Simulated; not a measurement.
**BH₂O (doublet): one geometry, many settings at distance O2–H4 = 1.332 Å**

What do other methods and options give for BH₂O (doublet) at this geometry, and how long do they take?

Method: the settings change from run to run; program: unnamed code, Gaussian basis.

39 further runs of the same task are left out: 12 for a known fault of the program, 3 for a mislabelled method, 19 that didn't finish, 5 set aside as unsound or not needed.

### 1 What is computed

The geometry derives from a PBE0/def2-TZVP stationary point (not a proven minimum). One bond is set to the value named and the two fragments are kept rigid.

4 atoms, charge 0, spin multiplicity 2.

Atoms are counted from 1 here; the program's logs count them from 0.

Bond lengths: B1–O2 1.333 Å, B1–H3 1.201 Å. Angles: O2–B1–H3 121.0°.

### 2 NEVPT4(SD)(3,6)/STO-3G

The input, in.yaml:

```yaml
crystal:
  periodic: [false, false, false]
  atoms:
    - {symbol: B, position_ang: [0.000000, -0.228831, 0.750249]}
    - {symbol: O, position_ang: [0.000000, 0.170329, -0.521639]}
    - {symbol: H, position_ang: [0.000000, 0.568570, 1.647896]}
    - {symbol: H, position_ang: [0.000000, -0.817863, -1.414780]}
basis:
  gaussian: {orbitals: STO-3G}
magnetization: {spin_polarized: false, initial_magnetization: 1}
correlation: {method: fic_nevpt4_sd, electrons: valence, active_space: {window: {electrons: 3, orbitals: 6}, states: [{multiplicity: 2, weights: [1, 1, 1]}]}}
```

On the command line:

```console
$ dft run in.yaml --threads 1 --pin off --events-out ev --progress --plain --max-ram 2393MiB
```

Log:

```text
Functional definition: HF
  name "HF"
  cite "Fock, Z. Phys. 61, 126 (1930) doi:10.1007/BF01340294"
  parent pbe
  exchange = exact_x
  correlation = 0
187 factors; integrals over basis functions are off by at most 4.5e-8 eV
mean field evaluation 1: about -2698.8393 eV, gradient 1.8e1 eV
mean field evaluation 2: about -2698.8766 eV, gradient 1.8e1 eV
mean field evaluation 4: about -2700.6257 eV, gradient 2.0e0 eV
mean field evaluation 8: about -2700.6561 eV, gradient 3.0e-4 eV
mean field evaluation 16: about -2700.6561 eV, gradient 2.1e-6 eV
mean field -2700.65610683 eV, -99.2472813554 hartree, gradient 2.1e-6 eV, S^2 0.750000; 1 other end points of the search recorded, 0 dependent functions left out
reference -2700.65610683 eV, -99.2472813554 hartree; 8, 7 occupied and 4, 5 virtual orbitals, 187 factors
state -2701.89281974 eV, -99.2927297168 hartree
state -2698.24729927 eV, -99.1587593104 hartree
state -2697.62971841 eV, -99.1360636325 hartree
state -2701.89281974 eV, -99.2927297168 hartree; corrected -2703.98003836 eV, -99.3694335864 hartree
state -2698.24729927 eV, -99.1587593104 hartree; corrected -2700.37174208 eV, -99.2368311437 hartree
state -2697.62971841 eV, -99.1360636325 hartree; corrected -2700.59754202 eV, -99.2451291386 hartree
Total energy: -2701.64977416 eV, -99.2837979562 hartree
```

Run time: 0.57 s. Hardware: 1 thread of Arm Neoverse V1, shared host.

From the report: 55 determinants; active occupations (of the averaged states) 1.78, 0.52, 0.37, 0.33, 0.00, 0.00.

### 3 MP2 on ROHF/6-31G*

Edit in.yaml of step 2 so:

```diff
@@ -8,4 +8,4 @@
 basis:
-  gaussian: {orbitals: STO-3G}
+  gaussian: {orbitals: "6-31G*"}
 magnetization: {spin_polarized: false, initial_magnetization: 1}
-correlation: {method: fic_nevpt4_sd, electrons: valence, active_space: {window: {electrons: 3, orbitals: 6}, states: [{multiplicity: 2, weights: [1, 1, 1]}]}}
+correlation: {method: mp2, electrons: outside_noble_gas}
```

Same command.

Log:

```text
Functional definition: HF
  name "HF"
  cite "Fock, Z. Phys. 61, 126 (1930) doi:10.1007/BF01340294"
  parent pbe
  exchange = exact_x
  correlation = 0
330 factors; integrals over basis functions are off by at most 1.0e-3 eV
mean field evaluation 1: about -2735.2983 eV, gradient 2.8e1 eV
mean field evaluation 2: about -2735.3008 eV, gradient 2.8e1 eV
mean field evaluation 4: about -2737.5554 eV, gradient 2.7e0 eV
mean field evaluation 8: about -2737.6171 eV, gradient 4.2e-4 eV
mean field evaluation 16: about -2737.6134 eV, gradient 3.9e-1 eV
mean field -2737.61712956 eV, -100.6055738879 hartree, gradient 2.3e-6 eV, S^2 0.750000; 1 other end points of the search recorded, 0 dependent functions left out
mean field evaluation 32: about -2737.6824 eV, gradient 1.3e-2 eV
2 core orbitals not correlated: weight in the atoms' cores, before any rotation towards them, 1.000 or more for the frozen orbitals, at most 0.000 for the correlated occupied ones
reference -2737.61712956 eV, -100.6055738879 hartree; 6, 5 occupied and 26, 27 virtual orbitals, 330 factors
second order -6.93997138 eV of doubles, -0.02090257 eV of singles
Total energy: -2744.57800351 eV, -100.8613812873 hartree
```

Run time: 0.24 s. Hardware: 1 thread of Arm Neoverse V1, shared host.

### 4 CCSDT(Q) on ROHF/STO-3G

Edit in.yaml of step 3 so:

```diff
@@ -8,4 +8,4 @@
 basis:
-  gaussian: {orbitals: "6-31G*"}
+  gaussian: {orbitals: STO-3G}
 magnetization: {spin_polarized: false, initial_magnetization: 1}
-correlation: {method: mp2, electrons: outside_noble_gas}
+correlation: {method: ccsdt_q, electrons: valence}
```

Same command.

Log:

```text
Functional definition: HF
  name "HF"
  cite "Fock, Z. Phys. 61, 126 (1930) doi:10.1007/BF01340294"
  parent pbe
  exchange = exact_x
  correlation = 0
187 factors; integrals over basis functions are off by at most 4.5e-8 eV
mean field evaluation 1: about -2698.8393 eV, gradient 1.8e1 eV
mean field evaluation 2: about -2698.8766 eV, gradient 1.8e1 eV
mean field evaluation 4: about -2700.6257 eV, gradient 2.0e0 eV
mean field evaluation 8: about -2700.6561 eV, gradient 3.0e-4 eV
mean field evaluation 16: about -2700.6556 eV, gradient 2.9e-1 eV
mean field evaluation 32: about -2696.1473 eV, gradient 2.7e0 eV
mean field -2700.65610683 eV, -99.2472813554 hartree, gradient 2.1e-6 eV, S^2 0.750000; 1 other end points of the search recorded, 0 dependent functions left out
mean field evaluation 64: about -2697.0217 eV, gradient 4.6e0 eV
2 core orbitals not correlated: weight in the atoms' cores, before any rotation towards them, 1.000 or more for the frozen orbitals, at most 0.000 for the correlated occupied ones
reference -2700.65610683 eV, -99.2472813554 hartree; 6, 5 occupied and 4, 5 virtual orbitals, 187 factors
second order -2.57948841 eV of doubles, -0.00997968 eV of singles
cycle   1  -2.97900110 eV  change   -3.9e-1 eV  update   1.1e-1
cycle   2  -3.33228695 eV  change   -3.5e-1 eV  update   5.1e-2
cycle   3  -3.57514859 eV  change   -2.4e-1 eV  update   3.3e-2
cycle   4  -3.60356531 eV  change   -2.8e-2 eV  update   1.6e-2
cycle   5  -3.62009374 eV  change   -1.7e-2 eV  update   1.2e-2
cycle   6  -3.64018368 eV  change   -2.0e-2 eV  update   7.3e-3
cycle   7  -3.64568681 eV  change   -5.5e-3 eV  update   4.0e-3
cycle   8  -3.64625167 eV  change   -5.6e-4 eV  update   2.2e-3
cycle   9  -3.64801458 eV  change   -1.8e-3 eV  update   1.2e-3
cycle  10  -3.64855017 eV  change   -5.4e-4 eV  update   6.4e-4
cycle  11  -3.64853950 eV  change    1.1e-5 eV  update   3.3e-4
cycle  12  -3.64840130 eV  change    1.4e-4 eV  update   1.4e-4
cycle  13  -3.64841091 eV  change   -9.6e-6 eV  update   6.6e-5
cycle  14  -3.64842738 eV  change   -1.6e-5 eV  update   3.2e-5
cycle  15  -3.64844350 eV  change   -1.6e-5 eV  update   1.3e-5
cycle  16  -3.64844232 eV  change    1.2e-6 eV  update   6.1e-6
cycle  17  -3.64843468 eV  change    7.6e-6 eV  update   3.8e-6
cycle  18  -3.64843346 eV  change    1.2e-6 eV  update   2.2e-6
cycle  19  -3.64843248 eV  change    9.8e-7 eV  update   1.2e-6
perturbative correction 0.00698825 eV, 0.0002568134 hartree
Total energy: -2704.29755106 eV, -99.3811019626 hartree
```

It took 2.4 s on 1 thread of Arm Neoverse V1, shared host.

From the report: correlation -3.6414 eV; T1 0.041; largest double amplitude 0.13.

### 5 BCCD on UHF/cc-pVDZ

Edit in.yaml of step 4 so:

```diff
@@ -8,4 +8,5 @@
 basis:
-  gaussian: {orbitals: STO-3G}
-magnetization: {spin_polarized: false, initial_magnetization: 1}
-correlation: {method: ccsdt_q, electrons: valence}
+  gaussian: {orbitals: cc-pVDZ}
+magnetization: {spin_polarized: true, initial_magnetization: 1}
+correlation: {method: bccd, electrons: outside_noble_gas}
+output: {forces: true}
```

Same command.

Log:

```text
Functional definition: HF
  name "HF"
  cite "Fock, Z. Phys. 61, 126 (1930) doi:10.1007/BF01340294"
  parent pbe
  exchange = exact_x
  correlation = 0
348 factors; integrals over basis functions are off by at most 1.4e-3 eV
mean field evaluation 1: about -2735.4506 eV, gradient 2.1e1 eV
mean field evaluation 2: about -2735.4520 eV, gradient 2.1e1 eV
mean field evaluation 4: about -2737.7954 eV, gradient 2.5e0 eV
mean field evaluation 8: about -2737.9528 eV, gradient 3.1e-1 eV
mean field evaluation 16: about -2737.9830 eV, gradient 8.3e-6 eV
mean field evaluation 32: about -2737.9821 eV, gradient 7.8e-2 eV
mean field evaluation 64: about -2735.3011 eV, gradient 1.7e0 eV
mean field evaluation 96: about -2735.5993 eV, gradient 1.3e0 eV
mean field evaluation 128: about -2735.5675 eV, gradient 2.4e0 eV
mean field -2737.98302545 eV, -100.6190203137 hartree, gradient 1.5e-6 eV, S^2 0.807186; 4 other end points of the search recorded, 0 dependent functions left out
2 core orbitals not correlated: weight in the atoms' cores, before any rotation towards them, 1.000 or more for the frozen orbitals, at most 0.000 for the correlated occupied ones
reference -2737.98302545 eV, -100.6190203137 hartree; 6, 5 occupied and 30, 31 virtual orbitals, 348 factors
second order -7.22539435 eV of doubles, -0.00000000 eV of singles
cycle   1  -7.39832926 eV  change   -1.7e-1 eV  update   8.8e-2
cycle   2  -7.67843456 eV  change   -2.8e-1 eV  update   3.7e-2
cycle   3  -7.79725200 eV  change   -1.2e-1 eV  update   2.7e-2
cycle   4  -7.79349436 eV  change    3.8e-3 eV  update   1.3e-2
cycle   5  -7.78084638 eV  change    1.3e-2 eV  update   7.1e-3
cycle   6  -7.78225207 eV  change   -1.4e-3 eV  update   3.1e-3
cycle   7  -7.78105077 eV  change    1.2e-3 eV  update   1.5e-3
cycle   8  -7.78141877 eV  change   -3.7e-4 eV  update   9.2e-4
cycle   9  -7.78185665 eV  change   -4.4e-4 eV  update   5.6e-4
cycle  10  -7.78164751 eV  change    2.1e-4 eV  update   3.2e-4
cycle  11  -7.78181640 eV  change   -1.7e-4 eV  update   1.4e-4
cycle  12  -7.78168924 eV  change    1.3e-4 eV  update   6.3e-5
cycle  13  -7.78169584 eV  change   -6.6e-6 eV  update   2.7e-5
cycle  14  -7.78168502 eV  change    1.1e-5 eV  update   1.3e-5
cycle  15  -7.78167638 eV  change    8.6e-6 eV  update   6.1e-6
cycle  16  -7.78167900 eV  change   -2.6e-6 eV  update   2.3e-6
cycle  17  -7.78167934 eV  change   -3.4e-7 eV  update   8.7e-7
cycle  18  -7.78167964 eV  change   -3.0e-7 eV  update   3.7e-7
the calculation of the forces begins
Total energy: -2745.76470509 eV, -100.9049917660 hartree
Atom 0 at     0.000000    -0.228831     0.750249 Å, force    -0.000000    -0.709072    -0.129392 eV/Å
Atom 1 at     0.000000     0.170329    -0.521639 Å, force     0.000000    -3.532090    -3.973464 eV/Å
Atom 2 at     0.000000     0.568570     1.647896 Å, force    -0.000000     0.278849     0.120431 eV/Å
Atom 3 at     0.000000    -0.817863    -1.414780 Å, force    -0.000000     3.962313     3.982425 eV/Å
Dipole moment:     0.000000    -0.208407    -0.284063 e Å
```

Wall time 3.1 s (1 thread of Arm Neoverse V1, shared host).

From the report: ⟨S²⟩ of the determinant 0.807 (pure doublet: 0.75); correlation -7.7817 eV; largest double amplitude 0.05.

### 6 CCSD on ROHF/cc-pVDZ

The input, in.yaml:

```yaml
crystal:
  periodic: [false, false, false]
  atoms:
    - {symbol: B, position_ang: [0.000000, -0.228831, 0.750249]}
    - {symbol: O, position_ang: [0.000000, 0.170329, -0.521639]}
    - {symbol: H, position_ang: [0.000000, 0.568570, 1.647896]}
    - {symbol: H, position_ang: [0.000000, -0.817863, -1.414780]}
basis:
  gaussian: {orbitals: cc-pVDZ, point_charges: [{charge: 0.50, position_ang: [4.335, 0.264, -0.665]}]}
magnetization: {spin_polarized: false, initial_magnetization: 1}
correlation: {method: ccsd, electrons: valence, diis_vectors: 12}
scf: {lower_state_search: off}
```

The command is unchanged.

Log:

```text
Functional definition: HF
  name "HF"
  cite "Fock, Z. Phys. 61, 126 (1930) doi:10.1007/BF01340294"
  parent pbe
  exchange = exact_x
  correlation = 0
these checks for a lower state are left out or cut short: stability, starts, cluster_reference, orbital_swaps, neighbouring_geometries, increment
348 factors; integrals over basis functions are off by at most 1.4e-3 eV
mean field evaluation 1: about -2735.4785 eV, gradient 2.9e1 eV
mean field evaluation 2: about -2735.4800 eV, gradient 2.9e1 eV
mean field evaluation 4: about -2737.8626 eV, gradient 2.7e0 eV
mean field evaluation 8: about -2737.9340 eV, gradient 7.2e-4 eV
mean field -2737.93395363 eV, -100.6172169577 hartree, gradient 8.9e-7 eV, S^2 0.750000; 0 other end points of the search recorded, 0 dependent functions left out
2 core orbitals not correlated: weight in the atoms' cores, before any rotation towards them, 1.000 or more for the frozen orbitals, at most 0.000 for the correlated occupied ones
reference -2737.93395363 eV, -100.6172169577 hartree; 6, 5 occupied and 30, 31 virtual orbitals, 348 factors
second order -7.34642290 eV of doubles, -0.02434889 eV of singles
cycle   1  -7.48506119 eV  change   -1.1e-1 eV  update   8.4e-2
cycle   2  -7.76142883 eV  change   -2.8e-1 eV  update   3.0e-2
cycle   3  -7.86209603 eV  change   -1.0e-1 eV  update   1.9e-2
cycle   4  -7.85826361 eV  change    3.8e-3 eV  update   7.6e-3
cycle   5  -7.86110016 eV  change   -2.8e-3 eV  update   5.1e-3
cycle   6  -7.86244866 eV  change   -1.3e-3 eV  update   3.2e-3
cycle   7  -7.86329028 eV  change   -8.4e-4 eV  update   1.3e-3
cycle   8  -7.86386268 eV  change   -5.7e-4 eV  update   5.3e-4
cycle   9  -7.86388147 eV  change   -1.9e-5 eV  update   1.6e-4
cycle  10  -7.86390742 eV  change   -2.6e-5 eV  update   5.7e-5
cycle  11  -7.86392008 eV  change   -1.3e-5 eV  update   2.4e-5
cycle  12  -7.86391541 eV  change    4.7e-6 eV  update   1.1e-5
Total energy: -2745.79786904 eV, -100.9062105187 hartree
Checks for a lower state left out: stability, starts, cluster_reference, orbital_swaps, neighbouring_geometries, increment
```

Run time: 0.51 s. Hardware: 1 thread of Arm Neoverse V1, shared host.

From the report: correlation -7.8639 eV; T1 0.027; largest double amplitude 0.05.

[end of part 1 of 2]
